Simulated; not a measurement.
# N2 (singlet): one geometry, many settings

Aim: run N2 (singlet) at one geometry under a spread of methods and options, and see what each costs and gives.

Program: an electronic-structure code, Gaussian basis. Level of theory: the settings change from run to run. These are calculated values, not measurements.

14 further runs of the same task are left out: 7 that didn't finish, 7 set aside as unsound or not needed.

## Step 1: The geometry

The geometry is a PBE0/def2-TZVP stationary point (not a proven minimum).

2 atoms, charge 0, spin multiplicity 1.

Atoms are counted from 1 here; the program's logs count them from 0.

Bond lengths: N1–N2 1.089 Å.

Coordinates:

| atom | x (Å) | y (Å) | z (Å) |
| --- | --- | --- | --- |
| N1 | 0.0000 | 0.0000 | 0.0000 |
| N2 | 0.0000 | 0.0000 | 1.0895 |

## Step 2: CISD/def2-SVP

Input file in.yaml:

```yaml
crystal:
  periodic: [false, false, false]
  atoms:
    - {symbol: N, position_ang: [0.000000, 0.000000, 0.000000]}
    - {symbol: N, position_ang: [0.000000, 0.000000, 1.089486]}
basis:
  gaussian: {orbitals: def2-SVP}
correlation: {active_space: {ras: {orbitals: [5, 0, 21], electrons: 10, max_holes: 2, max_particles: 2}, fixed_orbitals: true}}
accuracy: high
```

Run with:

```sh
$ dft run in.yaml --threads 1 --pin off --events-out ev --progress --plain --max-ram 2176MiB
```

What it wrote:

```text
Functional definition: HF
  name "HF"
  cite "Fock, Z. Phys. 61, 126 (1930) doi:10.1007/BF01340294"
  parent pbe
  exchange = exact_x
  correlation = 0
577 factors; integrals over basis functions are off by at most 2.3e-9 eV
mean field evaluation 1: about -2961.7963 eV, gradient 9.5e0 eV
mean field evaluation 2: about -2961.8019 eV, gradient 9.5e0 eV
mean field evaluation 4: about -2962.0492 eV, gradient 3.4e-1 eV
mean field evaluation 8: about -2962.0496 eV, gradient 9.7e-5 eV
mean field -2962.04955385 eV, -108.8533133548 hartree, gradient 1.2e-8 eV, S^2 0.000000; 0 other end points of the search recorded, 0 dependent functions left out
reference -2962.04955385 eV, -108.8533133548 hartree; 7, 7 occupied and 21, 21 virtual orbitals, 577 factors
state -2969.90512585 eV, -109.1420003011 hartree
Total energy: -2969.90512585 eV, -109.1420003011 hartree
```

Run time: 0.69 s. Hardware: 1 thread of Intel Xeon 6975P-C, shared host.

From the report: 2,090 determinants.

## Step 3: CCSDTQ/6-31G

Input file in.yaml:

```yaml
crystal:
  periodic: [false, false, false]
  atoms:
    - {symbol: N, position_ang: [0.000000, 0.000000, 0.000000]}
    - {symbol: N, position_ang: [0.000000, 0.000000, 1.089486]}
basis:
  gaussian: {orbitals: 6-31G}
magnetization: {spin_polarized: false}
hamiltonian: {xc: {name: PBE0}}
correlation: {method: ccsdtq, electrons: valence}
scf: {omitted_lower_state_checks: [cluster_reference]}
```

Same command.

What it wrote:

```text
Functional definition: PBE0
  name "PBE0"
  cite "Adamo & Barone, J. Chem. Phys. 110, 6158 (1999) doi:10.1063/1.478522"
  cite "Perdew, Burke & Ernzerhof, Phys. Rev. Lett. 77, 3865 (1996) doi:10.1103/PhysRevLett.77.3865"
  parent pbe
  parameter a = 0.25
  parameter kappa = 0.804
  parameter beta = 0.06672455060314922
  exchange = (1 - a)*pbe_x(kappa = kappa, mu = beta*pi^2/3) + a*exact_x
  correlation = pbe_c(beta = beta)
these checks for a lower state are left out or cut short: cluster_reference
406 factors; integrals over basis functions are off by at most 2.0e-8 eV
mean field evaluation 1: about -2974.9301 eV, gradient 1.3e1 eV
mean field evaluation 2: about -2974.9307 eV, gradient 1.3e1 eV
mean field evaluation 4: about -2975.3688 eV, gradient 2.3e-1 eV
mean field evaluation 8: about -2975.3675 eV, gradient 3.2e-4 eV
mean field -2975.36754080 eV, -109.3427403478 hartree, gradient 7.2e-6 eV, S^2 0.000000; 0 other end points of the search recorded, 0 dependent functions left out
2 core orbitals not correlated: weight in the atoms' cores, before any rotation towards them, 1.000 or more for the frozen orbitals, at most 0.000 for the correlated occupied ones
reference -2962.30132589 eV, -108.8625658066 hartree; 5, 5 occupied and 11, 11 virtual orbitals, 406 factors
second order -6.58238813 eV of doubles, -0.12390007 eV of singles
cycle   1  -5.82814573 eV  change    8.7e-1 eV  update   9.4e-2
cycle   2  -6.29216791 eV  change   -4.6e-1 eV  update   4.6e-2
cycle   3  -6.44622026 eV  change   -1.5e-1 eV  update   1.5e-2
cycle   4  -6.46999143 eV  change   -2.4e-2 eV  update   4.0e-3
cycle   5  -6.47052349 eV  change   -5.3e-4 eV  update   1.5e-3
cycle   6  -6.46650916 eV  change    4.0e-3 eV  update   4.5e-4
cycle   7  -6.46672304 eV  change   -2.1e-4 eV  update   1.4e-4
cycle   8  -6.46690044 eV  change   -1.8e-4 eV  update   5.2e-5
cycle   9  -6.46687995 eV  change    2.0e-5 eV  update   2.0e-5
cycle  10  -6.46686120 eV  change    1.9e-5 eV  update   6.3e-6
cycle  11  -6.46686785 eV  change   -6.6e-6 eV  update   2.1e-6
cycle  12  -6.46686556 eV  change    2.3e-6 eV  update   8.9e-7
cycle  13  -6.46686545 eV  change    1.1e-7 eV  update   3.2e-7
Total energy: -2968.76819135 eV, -109.1002187286 hartree
Checks for a lower state left out: cluster_reference
```

It took 3.4 s on 1 thread of Intel Xeon 6975P-C, shared host.

From the report: correlation -6.4669 eV; T1 0.006; largest double amplitude 0.12. The orbitals are Kohn-Sham ones, so correlation energy and T1 don't compare with those on Hartree-Fock orbitals.

## Step 4: CCSDT on RHF/def2-mTZVP

Input file in.yaml:

```yaml
crystal:
  periodic: [false, false, false]
  atoms:
    - {symbol: N, position_ang: [0.000000, 0.000000, 0.000000]}
    - {symbol: N, position_ang: [0.000000, 0.000000, 1.089486]}
basis:
  gaussian: {orbitals: def2-mTZVP}
magnetization: {spin_polarized: false}
correlation: {method: ccsdt, electrons: outside_noble_gas, diis_vectors: 2}
```

The command is unchanged.

What it wrote:

```text
Functional definition: HF
  name "HF"
  cite "Fock, Z. Phys. 61, 126 (1930) doi:10.1007/BF01340294"
  parent pbe
  exchange = exact_x
  correlation = 0
535 factors; integrals over basis functions are off by at most 2.0e-7 eV
mean field evaluation 1: about -2965.1682 eV, gradient 1.1e1 eV
mean field evaluation 2: about -2965.1700 eV, gradient 1.1e1 eV
mean field evaluation 4: about -2965.4631 eV, gradient 4.0e-1 eV
mean field evaluation 8: about -2965.4636 eV, gradient 4.2e-5 eV
mean field evaluation 16: about -2965.4636 eV, gradient 4.3e-7 eV
mean field -2965.46358720 eV, -108.9787767663 hartree, gradient 4.3e-7 eV, S^2 0.000000; 0 other end points of the search recorded, 0 dependent functions left out
2 core orbitals not correlated: weight in the atoms' cores, before any rotation towards them, 1.000 or more for the frozen orbitals, at most 0.000 for the correlated occupied ones
reference -2965.46358720 eV, -108.9787767663 hartree; 5, 5 occupied and 31, 31 virtual orbitals, 535 factors
second order -8.79466680 eV of doubles, -0.00000000 eV of singles
cycle   1  -8.40813849 eV  change    3.9e-1 eV  update   9.3e-2
cycle   2  -8.95120030 eV  change   -5.4e-1 eV  update   4.5e-2
cycle   3  -9.21398199 eV  change   -2.6e-1 eV  update   1.6e-2
cycle   4  -9.19597891 eV  change    1.8e-2 eV  update   4.0e-3
cycle   5  -9.20338335 eV  change   -7.4e-3 eV  update   2.0e-3
cycle   6  -9.19912755 eV  change    4.3e-3 eV  update   8.0e-4
cycle   7  -9.19933406 eV  change   -2.1e-4 eV  update   2.9e-4
cycle   8  -9.19863744 eV  change    7.0e-4 eV  update   1.2e-4
cycle   9  -9.19860998 eV  change    2.7e-5 eV  update   5.2e-5
cycle  10  -9.19847015 eV  change    1.4e-4 eV  update   2.7e-5
cycle  11  -9.19843665 eV  change    3.4e-5 eV  update   1.6e-5
cycle  12  -9.19840152 eV  change    3.5e-5 eV  update   9.5e-6
cycle  13  -9.19839948 eV  change    2.0e-6 eV  update   4.3e-6
cycle  14  -9.19840017 eV  change   -6.9e-7 eV  update   2.1e-6
cycle  15  -9.19840091 eV  change   -7.4e-7 eV  update   9.5e-7
cycle  16  -9.19840200 eV  change   -1.1e-6 eV  update   4.1e-7
cycle  17  -9.19840248 eV  change   -4.8e-7 eV  update   2.4e-7
Total energy: -2974.66198968 eV, -109.3168118226 hartree
```

Run time: 1.4 s. Hardware: 1 thread of Intel Xeon 6975P-C, shared host.

From the report: correlation -9.1984 eV; T1 0.012; largest double amplitude 0.10.

## Step 5: HF/pcseg-2

Input file in.yaml:

```yaml
crystal:
  periodic: [false, false, false]
  atoms:
    - {symbol: N, position_ang: [0.000000, 0.000000, 0.000000]}
    - {symbol: N, position_ang: [0.000000, 0.000000, 1.089486]}
basis:
  gaussian: {orbitals: pcseg-2, point_charges: [{charge: -1.00, position_ang: [3.012, 0.110, -0.576]}]}
magnetization: {spin_polarized: false}
hamiltonian: {xc: hf}
output: {forces: true, orbitals: {seedname: orbitals}}
```

The command is unchanged.

What it wrote:

```text
Functional definition: HF
  name "HF"
  cite "Fock, Z. Phys. 61, 126 (1930) doi:10.1007/BF01340294"
  parent pbe
  exchange = exact_x
  correlation = 0
398 factors; their error is unknown
mean field evaluation 1: about -2965.2739 eV, gradient 1.1e1 eV
mean field evaluation 2: about -2965.5629 eV, gradient 3.9e0 eV
mean field evaluation 4: about -2965.5980 eV, gradient 2.7e-1 eV
mean field evaluation 8: about -2965.6920 eV, gradient 5.8e-1 eV
mean field -2965.69237301 eV, -108.9871844897 hartree, gradient 2.2e-5 eV, S^2 0.000000; 0 other end points of the search recorded, 0 dependent functions left out
the calculation of the forces begins
reference -2965.69237301 eV, -108.9871844897 hartree; 7, 7 occupied and 53, 53 virtual orbitals, 398 factors
Total energy: -2965.69237301 eV, -108.9871844897 hartree
Atom 0 at     0.000000     0.000000     0.000000 Å, force     0.061593     0.002249     4.145440 eV/Å
Atom 1 at     0.000000     0.000000     1.089486 Å, force     0.080387     0.002936    -4.201670 eV/Å
Dipole moment:     0.098449     0.003595    -0.069989 e Å
```

It took 0.15 s on 1 thread of Intel Xeon 6975P-C, shared host.

## Step 6: CCSDT on RHF/6-31G

Input file in.yaml:

```yaml
crystal:
  periodic: [false, false, false]
  atoms:
    - {symbol: N, position_ang: [0.000000, 0.000000, 0.000000]}
    - {symbol: N, position_ang: [0.000000, 0.000000, 1.089486]}
basis:
  gaussian: {orbitals: 6-31G}
magnetization: {spin_polarized: false}
hamiltonian: {pseudopotentials: {relativity: scalar}}
correlation: {method: ccsdt, electrons: outside_noble_gas}
```

Launched as before.

What it wrote:

```text
Functional definition: HF
  name "HF"
  cite "Fock, Z. Phys. 61, 126 (1930) doi:10.1007/BF01340294"
  parent pbe
  exchange = exact_x
  correlation = 0
406 factors; integrals over basis functions are off by at most 2.0e-8 eV
mean field evaluation 1: about -2963.7065 eV, gradient 8.7e0 eV
mean field evaluation 2: about -2963.7237 eV, gradient 8.8e0 eV
mean field evaluation 4: about -2963.9533 eV, gradient 2.5e-1 eV
mean field evaluation 8: about -2963.9532 eV, gradient 1.3e-6 eV
mean field evaluation 16: about -2963.9532 eV, gradient 4.1e-2 eV
mean field -2963.95319616 eV, -108.9232709193 hartree, gradient 2.0e-6 eV, S^2 0.000000; 0 other end points of the search recorded, 0 dependent functions left out
2 core orbitals not correlated: weight in the atoms' cores, before any rotation towards them, 1.000 or more for the frozen orbitals, at most 0.000 for the correlated occupied ones
reference -2963.95319616 eV, -108.9232709193 hartree; 5, 5 occupied and 11, 11 virtual orbitals, 406 factors
second order -6.36540969 eV of doubles, -0.00000000 eV of singles
cycle   1  -5.75212168 eV  change    6.1e-1 eV  update   8.8e-2
cycle   2  -6.12371420 eV  change   -3.7e-1 eV  update   3.7e-2
cycle   3  -6.29171038 eV  change   -1.7e-1 eV  update   1.4e-2
cycle   4  -6.29132958 eV  change    3.8e-4 eV  update   3.5e-3
cycle   5  -6.29409324 eV  change   -2.8e-3 eV  update   1.2e-3
cycle   6  -6.29486249 eV  change   -7.7e-4 eV  update   3.3e-4
cycle   7  -6.29472181 eV  change    1.4e-4 eV  update   8.6e-5
cycle   8  -6.29473962 eV  change   -1.8e-5 eV  update   2.4e-5
cycle   9  -6.29472474 eV  change    1.5e-5 eV  update   6.9e-6
cycle  10  -6.29471707 eV  change    7.7e-6 eV  update   2.1e-6
cycle  11  -6.29472111 eV  change   -4.0e-6 eV  update   7.8e-7
cycle  12  -6.29472086 eV  change    2.5e-7 eV  update   1.9e-7
Total energy: -2970.24791702 eV, -109.1545976443 hartree
Relativity: scalar
```

Wall time 0.3 s (1 thread of Intel Xeon 6975P-C, shared host).

From the report: correlation -6.2947 eV; T1 0.010; largest double amplitude 0.11.

## Step 7: NEVPT2(6,5)/6-31G

Input file in.yaml:

```yaml
crystal:
  periodic: [false, false, false]
  atoms:
    - {symbol: N, position_ang: [0.000000, 0.000000, 0.000000]}
    - {symbol: N, position_ang: [0.000000, 0.000000, 1.089486]}
basis:
  gaussian: {orbitals: 6-31G}
correlation: {method: sc_nevpt2, electrons: valence, active_space: {window: {electrons: 6, orbitals: 5}, states: [{multiplicity: 1, weights: [0.5, 1, 0.5, 1]}]}}
output: {forces: true}
```

Launched as before.

What it wrote:

```text
Functional definition: HF
  name "HF"
  cite "Fock, Z. Phys. 61, 126 (1930) doi:10.1007/BF01340294"
  parent pbe
  exchange = exact_x
  correlation = 0
406 factors; integrals over basis functions are off by at most 2.0e-8 eV
mean field evaluation 1: about -2962.2024 eV, gradient 8.7e0 eV
mean field evaluation 2: about -2962.2197 eV, gradient 8.8e0 eV
mean field evaluation 4: about -2962.4494 eV, gradient 2.5e-1 eV
mean field evaluation 8: about -2962.4493 eV, gradient 1.3e-6 eV
mean field -2962.44932061 eV, -108.8680045121 hartree, gradient 2.0e-6 eV, S^2 0.000000; 0 other end points of the search recorded, 0 dependent functions left out
reference -2962.44932061 eV, -108.8680045121 hartree; 7, 7 occupied and 11, 11 virtual orbitals, 406 factors
state -2964.99231161 eV, -108.9614577076 hartree
state -2954.47713695 eV, -108.5750321665 hartree
state -2954.44471459 eV, -108.5738406666 hartree
state -2954.40528007 eV, -108.5723914747 hartree
state -2964.99231161 eV, -108.9614577076 hartree; corrected -2968.27607927 eV, -109.0821339432 hartree
state -2954.47713695 eV, -108.5750321665 hartree; corrected -2958.28413669 eV, -108.7149368263 hartree
state -2954.44471459 eV, -108.5738406666 hartree; corrected -2958.43647225 eV, -108.7205350549 hartree
state -2954.40528007 eV, -108.5723914747 hartree; corrected -2957.63358291 eV, -108.6910294158 hartree
an earlier search ended where averaged states of different weights were degenerate, so these states were given the mean of their weights and the orbitals were optimised with it; in the result, neighbours among these states lie up to 3.9e-2 eV apart
the calculation of the forces begins
Total energy: -2959.82490590 eV, -108.7715590503 hartree
Atom 0 at     0.000000     0.000000     0.000000 Å, force    -0.000001     0.000001   -18.108987 eV/Å
Atom 1 at     0.000000     0.000000     1.089486 Å, force     0.000001    -0.000001    18.108987 eV/Å
Dipole moment:     0.110326    -0.165869     0.121648 e Å
```

Wall time 0.93 s (1 thread of Intel Xeon 6975P-C, shared host).

From the report: 100 determinants; active occupations (of the averaged states) 1.82, 1.81, 1.43, 0.51, 0.44.

## Step 8: CISD/def2-SVPD

Input file in.yaml:

```yaml
crystal:
  periodic: [false, false, false]
  atoms:
    - {symbol: N, position_ang: [0.000000, 0.000000, 0.000000]}
    - {symbol: N, position_ang: [0.000000, 0.000000, 1.089486]}
basis:
  gaussian: {orbitals: def2-SVPD}
correlation: {active_space: {ras: {orbitals: [5, 0, 33], electrons: 10, max_holes: 2, max_particles: 2}, fixed_orbitals: true}}
```

Same command.

What it wrote:

```text
Functional definition: HF
  name "HF"
  cite "Fock, Z. Phys. 61, 126 (1930) doi:10.1007/BF01340294"
  parent pbe
  exchange = exact_x
  correlation = 0
392 factors; integrals over basis functions are off by at most 7.7e-4 eV
mean field evaluation 1: about -2961.8763 eV, gradient 9.5e0 eV
mean field evaluation 2: about -2961.8881 eV, gradient 9.6e0 eV
mean field evaluation 4: about -2962.1540 eV, gradient 3.6e-1 eV
mean field evaluation 8: about -2962.1544 eV, gradient 7.0e-5 eV
mean field -2962.15442129 eV, -108.8571671622 hartree, gradient 2.3e-6 eV, S^2 0.000000; 0 other end points of the search recorded, 0 dependent functions left out
reference -2962.15442129 eV, -108.8571671622 hartree; 7, 7 occupied and 33, 33 virtual orbitals, 392 factors
state -2970.24244834 eV, -109.1543966738 hartree
Total energy: -2970.24244834 eV, -109.1543966738 hartree
```

Run time: 1 s. Hardware: 1 thread of Intel Xeon 6975P-C, shared host.

From the report: 5,130 determinants.

## Step 9: CCSDT(Q)/B on RHF/6-31G

Input file in.yaml:

```yaml
crystal:
  periodic: [false, false, false]
  atoms:
    - {symbol: N, position_ang: [0.000000, 0.000000, 0.000000]}
    - {symbol: N, position_ang: [0.000000, 0.000000, 1.089486]}
basis:
  gaussian: {orbitals: 6-31G}
magnetization: {spin_polarized: false}
correlation: {method: ccsdt_q_b, electrons: valence}
output: {forces: true}
```

The command is unchanged.

What it wrote:

```text
Functional definition: HF
  name "HF"
  cite "Fock, Z. Phys. 61, 126 (1930) doi:10.1007/BF01340294"
  parent pbe
  exchange = exact_x
  correlation = 0
406 factors; integrals over basis functions are off by at most 2.0e-8 eV
mean field evaluation 1: about -2962.2024 eV, gradient 8.7e0 eV
mean field evaluation 2: about -2962.2197 eV, gradient 8.8e0 eV
mean field evaluation 4: about -2962.4494 eV, gradient 2.5e-1 eV
mean field evaluation 8: about -2962.4493 eV, gradient 1.3e-6 eV
mean field evaluation 16: about -2962.4493 eV, gradient 4.1e-2 eV
mean field -2962.44932061 eV, -108.8680045121 hartree, gradient 2.0e-6 eV, S^2 0.000000; 0 other end points of the search recorded, 0 dependent functions left out
2 core orbitals not correlated: weight in the atoms' cores, before any rotation towards them, 1.000 or more for the frozen orbitals, at most 0.000 for the correlated occupied ones
reference -2962.44932061 eV, -108.8680045121 hartree; 5, 5 occupied and 11, 11 virtual orbitals, 406 factors
second order -6.36283524 eV of doubles, -0.00000000 eV of singles
cycle   1  -5.75082567 eV  change    6.1e-1 eV  update   8.8e-2
cycle   2  -6.12211913 eV  change   -3.7e-1 eV  update   3.7e-2
cycle   3  -6.29005758 eV  change   -1.7e-1 eV  update   1.4e-2
cycle   4  -6.28965718 eV  change    4.0e-4 eV  update   3.5e-3
cycle   5  -6.29241653 eV  change   -2.8e-3 eV  update   1.2e-3
cycle   6  -6.29318746 eV  change   -7.7e-4 eV  update   3.3e-4
cycle   7  -6.29304701 eV  change    1.4e-4 eV  update   8.6e-5
cycle   8  -6.29306506 eV  change   -1.8e-5 eV  update   2.4e-5
cycle   9  -6.29304961 eV  change    1.5e-5 eV  update   6.9e-6
cycle  10  -6.29304175 eV  change    7.9e-6 eV  update   2.1e-6
cycle  11  -6.29304627 eV  change   -4.5e-6 eV  update   7.9e-7
cycle  12  -6.29304582 eV  change    4.5e-7 eV  update   1.9e-7
perturbative correction -0.05156119 eV, -0.0018948388 hartree
the calculation of the forces begins
Total energy: -2968.79392762 eV, -109.1011645191 hartree
Atom 0 at     0.000000     0.000000     0.000000 Å, force     0.000000     0.000000    -6.804563 eV/Å
Atom 1 at     0.000000     0.000000     1.089486 Å, force    -0.000000    -0.000000     6.804563 eV/Å
Dipole moment:     0.000000    -0.000000     0.000000 e Å
```

Run time: 3.2 s. Hardware: 1 thread of Intel Xeon 6975P-C, shared host.

From the report: correlation -6.3446 eV; T1 0.010; largest double amplitude 0.11.

## Step 10: CASSCF(8,6)/6-31G

Input file in.yaml:

```yaml
crystal:
  periodic: [false, false, false]
  atoms:
    - {symbol: N, position_ang: [0.000000, 0.000000, 0.000000]}
    - {symbol: N, position_ang: [0.000000, 0.000000, 1.089486]}
basis:
  gaussian: {orbitals: 6-31G, fitting: {mean_field: def2-universal-jkfit}}
correlation: {active_space: {window: {electrons: 8, orbitals: 6}}}
```

The command is unchanged.

What it wrote:

```text
Functional definition: HF
  name "HF"
  cite "Fock, Z. Phys. 61, 126 (1930) doi:10.1007/BF01340294"
  parent pbe
  exchange = exact_x
  correlation = 0
154 factors; integrals over basis functions are off by at most 3.3e-3 eV
mean field evaluation 1: about -2962.2199 eV, gradient 8.7e0 eV
mean field evaluation 2: about -2962.4334 eV, gradient 2.1e0 eV
mean field evaluation 4: about -2962.4479 eV, gradient 2.4e-1 eV
mean field -2962.44812898 eV, -108.8679607205 hartree, gradient 2.0e-6 eV, S^2 0.000000; 0 other end points of the search recorded, 0 dependent functions left out
reference -2962.44812898 eV, -108.8679607205 hartree; 7, 7 occupied and 11, 11 virtual orbitals, 154 factors
state -2965.46679578 eV, -108.9788946793 hartree
Total energy: -2965.46679578 eV, -108.9788946793 hartree
```

Wall time 0.12 s (1 thread of Intel Xeon 6975P-C, shared host).

From the report: 225 determinants; active occupations 2.00, 1.99, 1.93, 1.93, 0.07, 0.07.

## Step 11: The runs in one table

Where basis and cores are those of an earlier FCI/6-31G run (-2968.7919 eV), and the state is the same kind, the miss against it is given.

| level | correlated | functions | energy (eV) | from FCI (meV) | time |
| --- | --- | --- | --- | --- | --- |
| CISD/def2-SVP | valence | 28 | -2969.9051 |  | 0.69 s |
| CCSDTQ/6-31G (on PBE0 orbitals) | valence | 18 | -2968.7682 | 23.8 | 3.4 s |
| CCSDT on RHF/def2-mTZVP | outside noble gas | 38 | -2974.6620 |  | 1.4 s |
| HF/pcseg-2 (beside a point charge) |  | 60 | -2965.6924 |  | 0.15 s |
| CCSDT on RHF/6-31G (relativity set) | outside noble gas | 18 | -2970.2479 |  | 0.3 s |
| NEVPT2(6,5)/6-31G (mean of several states) | valence | 18 | -2959.8249 |  | 0.93 s |
| CISD/def2-SVPD | outside noble gas | 40 | -2970.2424 |  | 1 s |
| CCSDT(Q)/B on RHF/6-31G | valence | 18 | -2968.7939 | -2.0 | 3.2 s |
| CASSCF(8,6)/6-31G |  | 18 | -2965.4668 | 3325.1 | 0.12 s |

## Step 12: What came out

| quantity | value |
| --- | --- |
| runs | 9 |
| quickest | CASSCF(8,6)/6-31G, 0.12 s |
| slowest | CCSDTQ/6-31G (on PBE0 orbitals), 3.4 s |

What this shows: Total energies in different bases, with other cores or another treatment of relativity can't be set against each other. CCSDTQ/6-31G (on PBE0 orbitals) took 28 times as long as CASSCF(8,6)/6-31G; the jobs differ in more than the method. Among the correlated runs with a miss given, it spans -2 to +24 meV. Hartree-Fock, CASSCF and CASCI lack dynamic correlation by design. Cores frozen from Kohn-Sham orbitals shift the total energy.
